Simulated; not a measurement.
# BNH3 (doublet): one geometry, many settings

What do other methods and options give for BNH3 (doublet) at this geometry, and how long do they take?

Method: the settings change from run to run; program: unnamed code, Gaussian basis.

19 further runs of the same task are left out: 9 that didn't finish, 10 set aside as unsound or not needed. Runs told in other sessions of the task aren't counted.

### 1 The system

The geometry is a PBE0/def2-TZVP stationary point (not a proven minimum).

5 atoms, charge 0, spin multiplicity 2.

Atoms are counted from 1 here; the program's logs count them from 0.

Bond lengths: B1–N2 1.329 Å, B1–H3 1.210 Å, B1–H4 1.203 Å, N2–H5 0.999 Å. Angles: N2–B1–H3 118.6°, N2–B1–H4 121.4°, H3–B1–H4 120.0°, B1–N2–H5 163.5°.

### 2 CASSCF(1,3)/cc-pVDZ

Input file in.yaml:

```yaml
crystal:
  periodic: [false, false, false]
  atoms:
    - {symbol: B, position_ang: [0.000000, 0.024631, 0.707241]}
    - {symbol: N, position_ang: [0.000000, -0.043245, -0.619792]}
    - {symbol: H, position_ang: [0.000000, 1.115161, 1.232352]}
    - {symbol: H, position_ang: [0.000000, -0.969115, 1.385961]}
    - {symbol: H, position_ang: [0.000000, 0.190722, -1.591212]}
basis:
  gaussian: {orbitals: cc-pVDZ, point_charges: [{charge: -1.00, position_ang: [2.807, -0.038, 0.439]}]}
magnetization: {spin_polarized: false, initial_magnetization: 1}
correlation: {active_space: {window: {electrons: 1, orbitals: 3}, states: [{multiplicity: 2, weights: [1, 1]}], root: 1}}
accuracy: high
```

Launch:

```sh
dft run in.yaml --threads 1 --pin off --events-out ev --progress --plain --max-ram 2393MiB
```

Standard output:

```text
Functional definition: HF
  name "HF"
  cite "Fock, Z. Phys. 61, 126 (1930) doi:10.1007/BF01340294"
  parent pbe
  exchange = exact_x
  correlation = 0
926 factors; integrals over basis functions are off by at most 3.2e-9 eV
mean field evaluation 1: about -2196.9769 eV, gradient 2.5e1 eV
mean field evaluation 2: about -2196.9770 eV, gradient 2.5e1 eV
mean field evaluation 4: about -2199.6854 eV, gradient 3.4e0 eV
mean field evaluation 8: about -2199.8989 eV, gradient 8.0e-2 eV
mean field evaluation 16: about -2199.7934 eV, gradient 1.4e0 eV
mean field -2199.89905129 eV, -80.8447989896 hartree, gradient 2.4e-8 eV, S^2 0.750000; 4 other end points of the search recorded, 0 dependent functions left out
reference -2199.89905129 eV, -80.8447989896 hartree; 8, 7 occupied and 35, 36 virtual orbitals, 926 factors
state -2199.36551629 eV, -80.8251919403 hartree
state -2192.28794876 eV, -80.5650961307 hartree
Total energy: -2192.28794876 eV, -80.5650961307 hartree
```

Run time: 0.93 s. Hardware: 1 thread of INTEL XEON PLATINUM 8581C at 2.10GHz, shared host.

From the report: 3 determinants; active occupations (of the averaged states) 0.50, 0.50, 0.00.

### 3 CCSD(T) on ROHF/6-31G*

Input file in.yaml:

```yaml
crystal:
  periodic: [false, false, false]
  atoms:
    - {symbol: B, position_ang: [0.000000, 0.024631, 0.707241]}
    - {symbol: N, position_ang: [0.000000, -0.043245, -0.619792]}
    - {symbol: H, position_ang: [0.000000, 1.115161, 1.232352]}
    - {symbol: H, position_ang: [0.000000, -0.969115, 1.385961]}
    - {symbol: H, position_ang: [0.000000, 0.190722, -1.591212]}
basis:
  gaussian: {orbitals: "6-31G*", point_charges: [{charge: 1.00, position_ang: [3.026, -0.748, -0.859]}]}
magnetization: {spin_polarized: false, initial_magnetization: 1}
correlation: {method: ccsd_t, electrons: valence}
accuracy: high
scf: {lower_state_search: off}
```

The command is unchanged.

Standard output (excerpt; [...] marks lines left out):

```text
Functional definition: HF
  name "HF"
  cite "Fock, Z. Phys. 61, 126 (1930) doi:10.1007/BF01340294"
  parent pbe
[...]
753 factors; integrals over basis functions are off by at most 3.1e-9 eV
[...]
mean field -2199.76418783 eV, -80.8398428489 hartree, gradient 2.6e-8 eV, S^2 0.750000; 0 other end points of the search recorded, 0 dependent functions left out
2 core orbitals not correlated: weight in the atoms' cores, before any rotation towards them, 1.000 or more for the frozen orbitals, at most 0.000 for the correlated occupied ones
reference -2199.76418783 eV, -80.8398428489 hartree; 6, 5 occupied and 28, 29 virtual orbitals, 753 factors
second order -5.78345872 eV of doubles, -0.08753669 eV of singles
cycle   1  -6.36564383 eV  change   -4.9e-1 eV  update   7.8e-2
[...]
cycle  30  -6.73897008 eV  change  -5.5e-10 eV  update  2.9e-10
perturbative correction -0.18244266 eV, -0.0067046441 hartree
Total energy: -2206.68560056 eV, -81.0942000755 hartree
Checks for a lower state left out: stability, starts, cluster_reference, orbital_swaps, neighbouring_geometries, increment
```

Run time: 1.2 s. Hardware: 1 thread of INTEL XEON PLATINUM 8581C at 2.10GHz, shared host.

From the report: correlation -6.9214 eV; T1 0.040; largest double amplitude 0.06.

### 4 CCSD/STO-3G

Changes to in.yaml since step 3:

```diff
@@ -9,6 +9,6 @@
 basis:
-  gaussian: {orbitals: "6-31G*", point_charges: [{charge: 1.00, position_ang: [3.026, -0.748, -0.859]}]}
+  gaussian: {orbitals: STO-3G, point_charges: [{charge: 0.50, position_ang: [4.551, 0.514, -0.778]}]}
 magnetization: {spin_polarized: false, initial_magnetization: 1}
-correlation: {method: ccsd_t, electrons: valence}
-accuracy: high
-scf: {lower_state_search: off}
+hamiltonian: {xc: {name: PBE0}}
+correlation: {method: ccsd, electrons: outside_noble_gas}
+output: {forces: true}
```

Launched as before.

Standard output (excerpt; [...] marks lines left out):

```text
Functional definition: PBE0
  name "PBE0"
  cite "Adamo & Barone, J. Chem. Phys. 110, 6158 (1999) doi:10.1063/1.478522"
  cite "Perdew, Burke & Ernzerhof, Phys. Rev. Lett. 77, 3865 (1996) doi:10.1103/PhysRevLett.77.3865"
  parent pbe
[...]
169 factors; integrals over basis functions are off by at most 5.8e-5 eV
[...]
mean field -2182.48341005 eV, -80.2047859788 hartree, gradient 7.9e-6 eV, S^2 0.750000; 0 other end points of the search recorded, 0 dependent functions left out
[...]
2 core orbitals not correlated: weight in the atoms' cores, before any rotation towards them, 1.000 or more for the frozen orbitals, at most 0.000 for the correlated occupied ones
reference -2171.34630308 eV, -79.7955048470 hartree; 6, 5 occupied and 5, 6 virtual orbitals, 169 factors
second order -2.45760745 eV of doubles, -0.21259813 eV of singles
cycle   1  -2.95460178 eV  change   -2.8e-1 eV  update   6.8e-2
[...]
cycle  13  -3.26510396 eV  change    3.0e-7 eV  update   1.0e-6
[...]
Total energy: -2174.61140705 eV, -79.9154952044 hartree
Atom 0 at     0.000000     0.024631     0.707241 Å, force    -0.095051     0.304385     1.038138 eV/Å
Atom 1 at     0.000000    -0.043245    -0.619792 Å, force     0.117896    -0.930185     2.128722 eV/Å
Atom 2 at     0.000000     1.115161     1.232352 Å, force     0.040827    -0.489739    -0.213765 eV/Å
Atom 3 at     0.000000    -0.969115     1.385961 Å, force     0.033092     0.382840    -0.354401 eV/Å
Atom 4 at     0.000000     0.190722    -1.591212 Å, force    -0.101461     0.735099    -2.623672 eV/Å
Dipole moment:    -0.008825     0.041264    -0.432634 e Å
```

Run time: 0.69 s. Hardware: 1 thread of INTEL XEON PLATINUM 8581C at 2.10GHz, shared host.

From the report: correlation -3.2651 eV; T1 0.019; largest double amplitude 0.11. The orbitals are Kohn-Sham ones, so correlation energy and T1 don't compare with those on Hartree-Fock orbitals.

### 5 CISD/6-31G*

Changes to in.yaml since step 4:

```diff
@@ -9,6 +9,6 @@
 basis:
-  gaussian: {orbitals: STO-3G, point_charges: [{charge: 0.50, position_ang: [4.551, 0.514, -0.778]}]}
+  gaussian: {orbitals: "6-31G*"}
 magnetization: {spin_polarized: false, initial_magnetization: 1}
-hamiltonian: {xc: {name: PBE0}}
-correlation: {method: ccsd, electrons: outside_noble_gas}
+correlation: {active_space: {ras: {orbitals: [5, 1, 28], electrons: 11, max_holes: 2, max_particles: 2}, fixed_orbitals: true}}
+accuracy: high
 output: {forces: true}
```

Launched as before.

Standard output (excerpt; [...] marks lines left out):

```text
Functional definition: HF
  name "HF"
  cite "Fock, Z. Phys. 61, 126 (1930) doi:10.1007/BF01340294"
  parent pbe
[...]
753 factors; integrals over basis functions are off by at most 3.1e-9 eV
[...]
mean field -2199.58413846 eV, -80.8332261569 hartree, gradient 7.3e-8 eV, S^2 0.750000; 5 other end points of the search recorded, 0 dependent functions left out
reference -2199.58413846 eV, -80.8332261569 hartree; 8, 7 occupied and 28, 29 virtual orbitals, 753 factors
state -2205.82710248 eV, -81.0626508527 hartree
[...]
Total energy: -2205.82710248 eV, -81.0626508527 hartree
Atom 0 at     0.000000     0.024631     0.707241 Å, force     0.000000     0.137325     1.273298 eV/Å
Atom 1 at     0.000000    -0.043245    -0.619792 Å, force    -0.000000    -0.107268    -0.927104 eV/Å
Atom 2 at     0.000000     1.115161     1.232352 Å, force    -0.000000    -0.110711    -0.104751 eV/Å
Atom 3 at     0.000000    -0.969115     1.385961 Å, force    -0.000000     0.053855    -0.129828 eV/Å
Atom 4 at     0.000000     0.190722    -1.591212 Å, force    -0.000000     0.026798    -0.111615 eV/Å
Dipole moment:    -0.000000     0.061400    -0.365747 e Å
```

Run time: 2.3 s. Hardware: 1 thread of INTEL XEON PLATINUM 8581C at 2.10GHz, shared host.

From the report: 28,040 determinants.

### 6 CISD/def2-SVP

Changes to in.yaml since step 5:

```diff
@@ -9,6 +9,6 @@
 basis:
-  gaussian: {orbitals: "6-31G*"}
+  gaussian: {orbitals: def2-SVP}
 magnetization: {spin_polarized: false, initial_magnetization: 1}
-correlation: {active_space: {ras: {orbitals: [5, 1, 28], electrons: 11, max_holes: 2, max_particles: 2}, fixed_orbitals: true}}
-accuracy: high
-output: {forces: true}
+hamiltonian: {pseudopotentials: {relativity: none}}
+correlation: {active_space: {ras: {orbitals: [5, 1, 35], electrons: 11, max_holes: 2, max_particles: 2}, fixed_orbitals: true}}
+scf: {lower_state_search: off}
```

The command is unchanged.

Standard output:

```text
Functional definition: HF
  name "HF"
  cite "Fock, Z. Phys. 61, 126 (1930) doi:10.1007/BF01340294"
  parent pbe
  exchange = exact_x
  correlation = 0
these checks for a lower state are left out or cut short: stability, starts, cluster_reference, orbital_swaps, neighbouring_geometries, increment
441 factors; integrals over basis functions are off by at most 1.2e-3 eV
mean field evaluation 1: about -2195.1371 eV, gradient 2.5e1 eV
mean field evaluation 2: about -2195.1377 eV, gradient 2.5e1 eV
mean field evaluation 4: about -2197.7867 eV, gradient 3.3e0 eV
mean field evaluation 8: about -2198.0092 eV, gradient 9.3e-2 eV
mean field -2198.00926369 eV, -80.7753505765 hartree, gradient 1.6e-6 eV, S^2 0.750000; 0 other end points of the search recorded, 0 dependent functions left out
reference -2198.00926369 eV, -80.7753505765 hartree; 8, 7 occupied and 35, 36 virtual orbitals, 441 factors
state -2204.68736931 eV, -81.0207664315 hartree
Total energy: -2204.68736931 eV, -81.0207664315 hartree
Checks for a lower state left out: stability, starts, cluster_reference, orbital_swaps, neighbouring_geometries, increment
```

It took 1.7 s on 1 thread of INTEL XEON PLATINUM 8581C at 2.10GHz, shared host.

From the report: 42,765 determinants.

### 7 BCCD(T) on ROHF/cc-pVDZ

Input file in.yaml:

```yaml
crystal:
  periodic: [false, false, false]
  atoms:
    - {symbol: B, position_ang: [0.000000, 0.024631, 0.707241]}
    - {symbol: N, position_ang: [0.000000, -0.043245, -0.619792]}
    - {symbol: H, position_ang: [0.000000, 1.115161, 1.232352]}
    - {symbol: H, position_ang: [0.000000, -0.969115, 1.385961]}
    - {symbol: H, position_ang: [0.000000, 0.190722, -1.591212]}
basis:
  gaussian: {orbitals: cc-pVDZ}
magnetization: {spin_polarized: false, initial_magnetization: 1}
correlation: {method: bccd_t, electrons: outside_noble_gas}
accuracy: high
```

Same command.

Standard output (excerpt; [...] marks lines left out):

```text
Functional definition: HF
  name "HF"
  cite "Fock, Z. Phys. 61, 126 (1930) doi:10.1007/BF01340294"
  parent pbe
[...]
928 factors; integrals over basis functions are off by at most 3.2e-9 eV
[...]
mean field -2199.80042447 eV, -80.8411745210 hartree, gradient 1.7e-8 eV, S^2 0.750000; 5 other end points of the search recorded, 0 dependent functions left out
[...]
determinant -2199.80042447 eV, -80.8411745210 hartree, with singles and doubles -2207.01887661 eV, -81.1064477442 hartree
determinant -2198.17235762 eV, -80.7813441678 hartree, with singles and doubles -2204.95675595 eV, -81.0306662076 hartree
2 core orbitals not correlated: weight in the atoms' cores, before any rotation towards them, 1.000 or more for the frozen orbitals, at most 0.000 for the correlated occupied ones
reference -2199.80042447 eV, -80.8411745210 hartree; 6, 5 occupied and 35, 36 virtual orbitals, 928 factors
second order -6.20129587 eV of doubles, -0.08691026 eV of singles
cycle   1  -7.19990490 eV  change    1.9e-2 eV  update   1.1e-2
[...]
cycle  22  -7.19846388 eV  change  -3.0e-11 eV  update  7.9e-10
perturbative correction -0.21901124 eV, -0.0080485147 hartree
Total energy: -2207.21789959 eV, -81.1137617041 hartree
```

Run time: 3.6 s. Hardware: 1 thread of INTEL XEON PLATINUM 8581C at 2.10GHz, shared host.

From the report: correlation -7.4175 eV; largest double amplitude 0.07.

### 8 CASSCF(7,5)/cc-pVDZ

Changes to in.yaml since step 7:

```diff
@@ -11,3 +11,3 @@
 magnetization: {spin_polarized: false, initial_magnetization: 1}
-correlation: {method: bccd_t, electrons: outside_noble_gas}
-accuracy: high
+correlation: {active_space: {window: {electrons: 7, orbitals: 5}}}
+output: {forces: true}
```

The command is unchanged.

Standard output (excerpt; [...] marks lines left out):

```text
Functional definition: HF
  name "HF"
  cite "Fock, Z. Phys. 61, 126 (1930) doi:10.1007/BF01340294"
  parent pbe
[...]
397 factors; integrals over basis functions are off by at most 1.1e-3 eV
[...]
mean field -2199.80040097 eV, -80.8411736572 hartree, gradient 1.5e-6 eV, S^2 0.750000; 5 other end points of the search recorded, 0 dependent functions left out
reference -2199.80040097 eV, -80.8411736572 hartree; 8, 7 occupied and 35, 36 virtual orbitals, 397 factors
state -2200.36220171 eV, -80.8618194539 hartree
[...]
Total energy: -2200.36220171 eV, -80.8618194539 hartree
Atom 0 at     0.000000     0.024631     0.707241 Å, force    -0.000000     0.283299     1.596526 eV/Å
Atom 1 at     0.000000    -0.043245    -0.619792 Å, force    -0.000000    -0.235211    -1.701691 eV/Å
Atom 2 at     0.000000     1.115161     1.232352 Å, force     0.000000    -0.036647    -0.097897 eV/Å
Atom 3 at     0.000000    -0.969115     1.385961 Å, force     0.000000    -0.041977    -0.130830 eV/Å
Atom 4 at     0.000000     0.190722    -1.591212 Å, force     0.000000     0.030536     0.333892 eV/Å
Dipole moment:     0.000000     0.047957    -0.418533 e Å
```

Wall time 0.63 s (1 thread of INTEL XEON PLATINUM 8581C at 2.10GHz, shared host).

From the report: 50 determinants; active occupations 2.00, 1.99, 1.96, 1.01, 0.04.

### 9 CCSD(T) on ROHF/6-31G

Changes to in.yaml since step 8:

```diff
@@ -9,5 +9,5 @@
 basis:
-  gaussian: {orbitals: cc-pVDZ}
+  gaussian: {orbitals: 6-31G}
 magnetization: {spin_polarized: false, initial_magnetization: 1}
-correlation: {active_space: {window: {electrons: 7, orbitals: 5}}}
-output: {forces: true}
+hamiltonian: {pseudopotentials: {relativity: none}}
+correlation: {method: ccsd_t, electrons: outside_noble_gas}
```

Launched as before.

Standard output (excerpt; [...] marks lines left out):

```text
Functional definition: HF
  name "HF"
  cite "Fock, Z. Phys. 61, 126 (1930) doi:10.1007/BF01340294"
  parent pbe
[...]
354 factors; integrals over basis functions are off by at most 2.7e-4 eV
[...]
mean field -2198.87759321 eV, -80.8072610976 hartree, gradient 9.2e-7 eV, S^2 0.750000; 5 other end points of the search recorded, 0 dependent functions left out
[...]
determinant -2198.87759321 eV, -80.8072610976 hartree, with singles and doubles -2203.52809170 eV, -80.9781637648 hartree
determinant -2197.17422042 eV, -80.7446633021 hartree, with singles and doubles -2201.27539853 eV, -80.8953788179 hartree
2 core orbitals not correlated: weight in the atoms' cores, before any rotation towards them, 1.000 or more for the frozen orbitals, at most 0.000 for the correlated occupied ones
reference -2198.87759321 eV, -80.8072610976 hartree; 6, 5 occupied and 16, 17 virtual orbitals, 354 factors
second order -3.81307110 eV of doubles, -0.04889216 eV of singles
cycle   1  -4.65079199 eV  change   -2.9e-4 eV  update   1.1e-3
[...]
cycle   7  -4.65207215 eV  change   -1.1e-5 eV  update   5.2e-6
perturbative correction -0.11178170 eV, -0.0041079015 hartree
Total energy: -2203.64144705 eV, -80.9823294974 hartree
```

It took 0.6 s on 1 thread of INTEL XEON PLATINUM 8581C at 2.10GHz, shared host.

From the report: correlation -4.7639 eV; T1 0.039; largest double amplitude 0.07.

### 10 MP2 on ROHF/cc-pVDZ

Changes to in.yaml since step 9:

```diff
@@ -9,5 +9,6 @@
 basis:
-  gaussian: {orbitals: 6-31G}
+  gaussian: {orbitals: cc-pVDZ}
 magnetization: {spin_polarized: false, initial_magnetization: 1}
-hamiltonian: {pseudopotentials: {relativity: none}}
-correlation: {method: ccsd_t, electrons: outside_noble_gas}
+correlation: {method: mp2, electrons: all}
+accuracy: high
+output: {forces: true}
```

Same command.

Standard output (excerpt; [...] marks lines left out):

```text
Functional definition: HF
  name "HF"
  cite "Fock, Z. Phys. 61, 126 (1930) doi:10.1007/BF01340294"
  parent pbe
[...]
928 factors; integrals over basis functions are off by at most 3.2e-9 eV
[...]
mean field -2199.80042447 eV, -80.8411745210 hartree, gradient 1.7e-8 eV, S^2 0.750000; 5 other end points of the search recorded, 0 dependent functions left out
reference -2199.80042447 eV, -80.8411745210 hartree; 8, 7 occupied and 35, 36 virtual orbitals, 928 factors
second order -6.32214038 eV of doubles, -0.08752769 eV of singles
[...]
Total energy: -2206.21009255 eV, -81.0767254782 hartree
Atom 0 at     0.000000     0.024631     0.707241 Å, force     0.000000     0.115781     1.221458 eV/Å
Atom 1 at     0.000000    -0.043245    -0.619792 Å, force     0.000000    -0.171817    -0.820815 eV/Å
Atom 2 at     0.000000     1.115161     1.232352 Å, force    -0.000000     0.129329    -0.034250 eV/Å
Atom 3 at     0.000000    -0.969115     1.385961 Å, force    -0.000000    -0.164080    -0.015844 eV/Å
Atom 4 at     0.000000     0.190722    -1.591212 Å, force    -0.000000     0.090787    -0.350548 eV/Å
Dipole moment:    -0.000000     0.052165    -0.386355 e Å
```

It took 1.3 s on 1 thread of INTEL XEON PLATINUM 8581C at 2.10GHz, shared host.

### 11 The runs in one table


```
                                                                    level         correlated  functions  energy (eV)  from UCCSDT(Q) (meV)    time
CASSCF(1,3)/cc-pVDZ (excited root 1 of an average, beside a point charge)                            43   -2192.2879                        0.93 s
                           CCSD(T) on ROHF/6-31G* (beside a point charge)            valence         36   -2206.6856                         1.2 s
                    CCSD/STO-3G (beside a point charge, on PBE0 orbitals)  outside noble gas         13   -2174.6114                        0.69 s
                                                              CISD/6-31G*  outside noble gas         36   -2205.8271                         2.3 s
                                                            CISD/def2-SVP  outside noble gas         43   -2204.6874                         1.7 s
                                                  BCCD(T) on ROHF/cc-pVDZ  outside noble gas         43   -2207.2179                  42.0   3.6 s
                                                      CASSCF(7,5)/cc-pVDZ                            43   -2200.3622                6897.7  0.63 s
                                                    CCSD(T) on ROHF/6-31G  outside noble gas         24   -2203.6414                         0.6 s
                                                      MP2 on ROHF/cc-pVDZ                all         43   -2206.2101                         1.3 s
```

### 12 Summary of results

| quantity | value |
| --- | --- |
| runs | 9 |
| quickest | CCSD(T) on ROHF/6-31G, 0.6 s |
| slowest | BCCD(T) on ROHF/cc-pVDZ, 3.6 s |

In words: Total energies in different bases, with other cores or another treatment of relativity can't be set against each other. BCCD(T) on ROHF/cc-pVDZ took 6 times as long as CCSD(T) on ROHF/6-31G; the jobs differ in more than the method. Hartree-Fock, CASSCF and CASCI lack dynamic correlation by design.

Hardware used for the timed runs behind this: one thread of Intel Xeon Platinum 8581C. The machines were shared, and the program was a development build.
